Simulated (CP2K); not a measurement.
**N2O (nitrous oxide) at HF/cc-pVTZ**

Aim: the vertical ionisation energy of N2O (nitrous oxide) at HF/cc-pVTZ, from 2 runs. 

Program for the calculation: CP2K 2026.2.

3 further runs of the same task are left out: 2 that didn't finish, 1 set aside as unsound or not needed.

**Measured values to compare with.**

NIST CCCBDB quotes, for the gas: dipole moment 0.17 D.

The results are compared with them further down.

## 1. Starting point

The species is N2O (3 atoms), meant as a singlet with charge 0. SMILES: `N#[N+][O-]`. Geometry: relaxed at PBE0-D4/def2-TZVP.

Bond lengths: N1–N2 1.118 Å, N2–O3 1.174 Å. Angles: N1–N2–O3 180.0°.

## 2. The energy at HF/cc-pVTZ

The input, molecule.xyz:

```xyz
3

N     -0.511700     1.001300    -0.167900
N     -0.008400     0.016500    -0.002800
O      0.520100    -1.017800     0.170700
```

The input, gas.inp:

```
&GLOBAL
   PROJECT gas
   RUN_TYPE ENERGY
   PRINT_LEVEL MEDIUM
&END GLOBAL

&FORCE_EVAL
   METHOD QS
   &DFT
      BASIS_SET_FILE_NAME ./cc_pvtz.basis
      POTENTIAL_FILE_NAME POTENTIAL
      CHARGE 0
      MULTIPLICITY 1
      &QS
         METHOD GAPW
         EPS_DEFAULT 1.0E-10
      &END QS
      &MGRID
         CUTOFF 280
         REL_CUTOFF 50
         NGRIDS 4
      &END MGRID
      ! isolated system
      &POISSON
         PERIODIC NONE
         POISSON_SOLVER MULTIPOLE
      &END POISSON
      &SCF
         SCF_GUESS ATOMIC
         EPS_SCF 1.0E-07
         MAX_SCF 150
         ADDED_MOS 10
         &DIAGONALIZATION
            ALGORITHM STANDARD
         &END DIAGONALIZATION
         &MIXING
            METHOD DIRECT_P_MIXING
            ALPHA 0.4
         &END MIXING
      &END SCF
      &XC
         &XC_FUNCTIONAL NONE
         &END XC_FUNCTIONAL
         ! exact exchange
         &HF
            FRACTION 1
            &SCREENING
               EPS_SCHWARZ 1.0E-10
               SCREEN_ON_INITIAL_P F
            &END SCREENING
            &INTERACTION_POTENTIAL
               POTENTIAL_TYPE COULOMB
            &END INTERACTION_POTENTIAL
            &MEMORY
               MAX_MEMORY 1050
            &END MEMORY
         &END HF
      &END XC
      &PRINT
         &MOMENTS
            PERIODIC F
            REFERENCE COM
            MAX_MOMENT 1
         &END MOMENTS
         &MO ON
            ENERGIES T
            OCCUPATION_NUMBERS T
            NDIGITS 6
            &EACH
               QS_SCF 0
            &END EACH
            ADD_LAST NUMERIC
         &END MO
         &LOWDIN ON
         &END LOWDIN
         &HIRSHFELD OFF
         &END HIRSHFELD
      &END PRINT
   &END DFT
   &SUBSYS
      &CELL
         ABC [angstrom] 8 9 7.3
         PERIODIC NONE
      &END CELL
      &TOPOLOGY
         COORD_FILE_NAME molecule.xyz
         COORD_FILE_FORMAT XYZ
         &CENTER_COORDINATES
         &END CENTER_COORDINATES
      &END TOPOLOGY
      &KIND N
         BASIS_SET cc-pVTZ
         POTENTIAL ALL
         LEBEDEV_GRID 194
         RADIAL_GRID 100
      &END KIND
      &KIND O
         BASIS_SET cc-pVTZ
         POTENTIAL ALL
         LEBEDEV_GRID 194
         RADIAL_GRID 100
      &END KIND
   &END SUBSYS
&END FORCE_EVAL
```

Command:

```
$ OMP_NUM_THREADS=1 cp2k.psmp -i gas.inp -o gas.out
```

Log, shortened:

```text
CP2K| version string:                                       CP2K version 2026.2
[...]
 GLOBAL| Method name                                                        CP2K
[...]
 GLOBAL| Run type                                                         ENERGY
[...]
 DFT| Spin restricted Kohn-Sham (RKS) calculation                            RKS
 DFT| Multiplicity                                                             1
[...]
 DFT| Charge                                                                   0
[...]
 QS| Method:                                                                GAPW
[...]
 QS| Density cutoff [a.u.]:                                                140.0
[...]
 QS| Relative density cutoff [a.u.]:                                        25.0
[...]
                             - Atoms:                                          3
[...]
                             - Spherical basis functions:                     90
[...]
 Number of electrons:                                                         22
[...]
     1 P_Mix/Diag. 0.40E+00    9.9     0.67047645      -184.6006792289 -1.85E+02
[...]
    22 DIIS/Diag.  0.66E-07    0.2     0.00000009      -183.7519207792  1.42E-13
  *** SCF run converged in    22 steps ***
[...]
  Overlap energy of the core charge distribution:               0.00000565558986
  Self energy of the core charge distribution:               -168.50927371423774
  Core Hamiltonian energy:                                    -21.69765532230591
  Hartree energy:                                              34.44982546830557
  Exchange-correlation energy:                                  0.00000000000000
  Hartree-Fock Exchange energy:                               -21.32490972867958
[...]
                     Mulliken Population Analysis
 #  Atom  Element  Kind  Atomic population                           Net charge
       1     N        1          7.150129                             -0.150129
       2     N        1          6.564133                              0.435867
       3     O        2          8.285738                             -0.285738
 # Total charge                             22.000000                 -0.000000
[...]
  Dipole moment [Debye]
    X= -0.2471649E+00 Y=  0.4827999E+00 Z= -0.8144084E-01  Total=      0.5484696
 ENERGY| Total FORCE_EVAL ( QS ) energy [hartree]           -183.751920779197945
[...]
```

Run time: 15 s. Hardware: 1 thread of Arm Neoverse V1, shared host; peak memory 0.4 GiB.

## 3. The doublet cation

The input, molecule.inp:

```
&FORCE_EVAL
  METHOD QUICKSTEP
  &DFT
    BASIS_SET_FILE_NAME ./cc_pvtz.basis
    POTENTIAL_FILE_NAME POTENTIAL
    CHARGE 1
    MULTIPLICITY 2
    UKS T
    &QS
      METHOD GAPW
      EPS_DEFAULT 1.0E-10
    &END QS
    &MGRID
      CUTOFF 280
      REL_CUTOFF 50
      NGRIDS 4
    &END MGRID
    &POISSON
      PERIODIC NONE
      POISSON_SOLVER MULTIPOLE
    &END POISSON
    &SCF
      SCF_GUESS ATOMIC
      EPS_SCF 1.0E-06
      MAX_SCF 40
      &OT
        MINIMIZER CG
        PRECONDITIONER FULL_SINGLE_INVERSE
        LINESEARCH 3PNT
      &END OT
      &OUTER_SCF
        EPS_SCF 1.0E-06
        MAX_SCF 10
      &END OUTER_SCF
    &END SCF
    &XC
      &XC_FUNCTIONAL NONE
      &END XC_FUNCTIONAL
      &HF
        FRACTION 1
        &SCREENING
          EPS_SCHWARZ 1.0E-10
        &END SCREENING
        &MEMORY
          MAX_MEMORY 1050
        &END MEMORY
      &END HF
    &END XC
    &PRINT
      &MOMENTS
        PERIODIC F
        REFERENCE COM
        MAX_MOMENT 1
      &END MOMENTS
      &MO_CUBES
        NLUMO 1
        NHOMO -1
        WRITE_CUBE F
      &END MO_CUBES
      &LOWDIN ON
      &END LOWDIN
      &HIRSHFELD OFF
      &END HIRSHFELD
      &MO_MOLDEN ON
        NDIGITS 8
        NLUMO 1
      &END MO_MOLDEN
    &END PRINT
  &END DFT
  &SUBSYS
    &CELL
      ABC 8 9 7.3
      PERIODIC NONE
    &END CELL
    &COORD
      N     -0.511700     1.001300    -0.167900
      N     -0.008400     0.016500    -0.002800
      O      0.520100    -1.017800     0.170700
    &END COORD
    &TOPOLOGY
      &CENTER_COORDINATES
      &END CENTER_COORDINATES
    &END TOPOLOGY
    &KIND N
      BASIS_SET cc-pVTZ
      POTENTIAL ALL
      LEBEDEV_GRID 194
      RADIAL_GRID 100
    &END KIND
    &KIND O
      BASIS_SET cc-pVTZ
      POTENTIAL ALL
      LEBEDEV_GRID 194
      RADIAL_GRID 100
    &END KIND
  &END SUBSYS
&END FORCE_EVAL

&GLOBAL
  PROJECT molecule
  RUN_TYPE ENERGY
  PRINT_LEVEL MEDIUM
&END GLOBAL
```

Command:

```
$ OMP_NUM_THREADS=1 cp2k.psmp molecule.inp > molecule.out
```

Log, shortened:

```text
CP2K| version string:                                       CP2K version 2026.2
[...]
 GLOBAL| Method name                                                        CP2K
[...]
 GLOBAL| Run type                                                         ENERGY
[...]
 DFT| Spin unrestricted (spin-polarized) Kohn-Sham calculation               UKS
 DFT| Multiplicity                                                             2
[...]
 DFT| Charge                                                                   1
[...]
 QS| Method:                                                                GAPW
[...]
 QS| Density cutoff [a.u.]:                                                140.0
[...]
 QS| Relative density cutoff [a.u.]:                                        25.0
[...]
                             - Atoms:                                          3
[...]
                             - Spherical basis functions:                     90
[...]
 Number of electrons:                                                         11
[...]
     1 OT CG       0.64E-01   10.0     0.35850315      -155.1145072670 -1.55E+02
[...]
     4 OT CG       0.27E-01    0.4     0.00000089      -183.3447451988 -1.03E-10
  *** SCF run converged in     4 steps ***
[...]
  Overlap energy of the core charge distribution:               0.00000565558986
  Self energy of the core charge distribution:               -168.50927371423774
  Core Hamiltonian energy:                                    -22.08352904919570
  Hartree energy:                                              34.99032708141877
  Exchange-correlation energy:                                  0.00000000000000
  Hartree-Fock Exchange energy:                               -21.05834298077061
[...]
                     Mulliken Population Analysis
 #  Atom  Element  Kind  Atomic population (alpha,beta) Net charge  Spin moment
       1     N        1         3.773871     2.972202     0.253927     0.801670
       2     N        1         2.901116     3.554753     0.544131    -0.653637
       3     O        2         4.325013     3.473046     0.201941     0.851967
 # Total charge and spin       11.000000    10.000000     1.000000     1.000000
[...]
  Dipole moment [Debye]
    X= -0.7797585E-01 Y=  0.1563547E+00 Z= -0.2538669E-01  Total=      0.1765546
[...]
 HOMO - LUMO gap [eV] :   14.108638
 ENERGY| Total FORCE_EVAL ( QS ) energy [hartree]           -183.344745198755902
[...]
```

It took 2 min on 1 thread of Arm Neoverse V1, shared host; peak memory 0.42 GiB.

## 4. Outcome

At HF/cc-pVTZ:

```
                                          quantity          value
                         singlet N2O: total energy  -183.75192 Eh
                        singlet N2O: dipole moment         0.55 D
                          singlet N2O: HOMO energy      -13.31 eV
                          singlet N2O: LUMO energy        4.42 eV
                        singlet N2O: HOMO–LUMO gap       17.73 eV
                      doublet cation: total energy  -183.34475 Eh
doublet cation: HOMO energy (highest over α and β)      -23.23 eV
 doublet cation: LUMO energy (lowest over α and β)       -9.12 eV
                              doublet cation: ⟨S²⟩          0.948
vertical ionisation energy (to the doublet cation)      11.080 eV
```

In words: Removing an electron at fixed nuclei costs 11.08 eV (1069 kJ/mol). −ε(HOMO) before ionisation, 13.31 eV, is 2.23 eV above this ionisation energy. At HF/cc-pVTZ: The measured dipole moment is 0.17 D (NIST CCCBDB); the computed value is 0.38 D (223 %) too high. ⟨S²⟩ (doublet cation) is 0.95 where a pure doublet has 0.75: the reference is spin-contaminated.
